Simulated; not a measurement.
Computed properties of W

W:
```xyz
1
Lattice="-1.5773 1.5773 1.5773 1.5773 -1.5773 1.5773 1.5773 1.5773 -1.5773" Properties=species:S:1:pos:R:3 pbc="T T T"
W      0.0000     0.0000     0.0000
```

Space group Im-3m (No. 229), bcc (W type); conventional cell a = b = c = 3.1545 Å, α = β = γ = 90.00°.

Method: PBEsol (plane waves, PAW). Structure relaxed to zero pressure with the same functional. Other levels are named where they apply.

**Cell and energy**

- Volume per atom: 15.70 Å³
- Density: 19.45 g/cm³

**Electronic structure**

* **Electronic character**: metallic (no gap)
* **Density of states at the Fermi level**: 0.42 states/eV per atom (mean over ±0.08 eV)
* **Gap with spin–orbit coupling**: none (metallic)

**Mechanics**

* **Bulk modulus (Birch–Murnaghan fit)**: 324 GPa
* **Pressure derivative B′**: 4.1
* **Elastic constants (relaxed ions, GPa)**: C11 = 548, C12 = 211, C44 = 150
* **Mechanical stability**: stable (all eigenvalues of C positive)
* **Hill bulk and shear moduli**: 323 and 157 GPa
* **Young's modulus**: 405 GPa
* **Poisson's ratio**: 0.29
* **Debye temperature from the elastic constants**: 377 K

Measured values beside these (the calculation is for a static lattice, so differences also hold thermal and zero-point effects unless the basis says static lattice):

| quantity | measured | PBEsol | basis and source |
|---|---|---|---|
| a (Å) | 3.160 | 3.155 | static lattice; 0 K; static lattice: zero-point anharmonic expansion removed; as given in Daniel Mejia-Rodriguez, S. B. Trickey, Physical review. B. (2018), arXiv:1807.09216 |
| B₀ (GPa) | 312 | 324 | static lattice; 0 K; zero-point energy and finite temperature contributions removed; as given in Vázquez-Parga, Fernández-Martínez, Viñes, J. Chem. Theory Comput. (2023), doi:10.1021/acs.jctc.3c00612 |
| C11 (GPa) | 533 | 548 | 0 K or low temperature; 0 K; extrapolated to 0 K; zero-point effects included; as given in Rui Wang, Xiaoxiao Ma, Linfeng Zhang et al., Physical Review Materials (2022), arXiv:2209.12322 |
| C12 (GPa) | 205 | 211 | 0 K or low temperature; 0 K; extrapolated to 0 K; zero-point effects included; as given in Rui Wang, Xiaoxiao Ma, Linfeng Zhang et al., Physical Review Materials (2022), arXiv:2209.12322 |
| C44 (GPa) | 163 | 150 | 0 K or low temperature; 0 K; extrapolated to 0 K; zero-point effects included; as given in Rui Wang, Xiaoxiao Ma, Linfeng Zhang et al., Physical Review Materials (2022), arXiv:2209.12322 |

Symmetry was held in the PBEsol relaxation. No spin polarisation was allowed. As this level gives no gap, shear constants depend on the k-mesh and smearing (Fermi–Dirac, 0.1 eV here). Scalar-relativistic: spin–orbit coupling is off unless named, which matters more the heavier the elements.

Potentials: the earlier of the program's two PAW sets. The files were generated under PBE; for other functionals the program regenerates the frozen cores, and for LDA and PBEsol the local potential too.
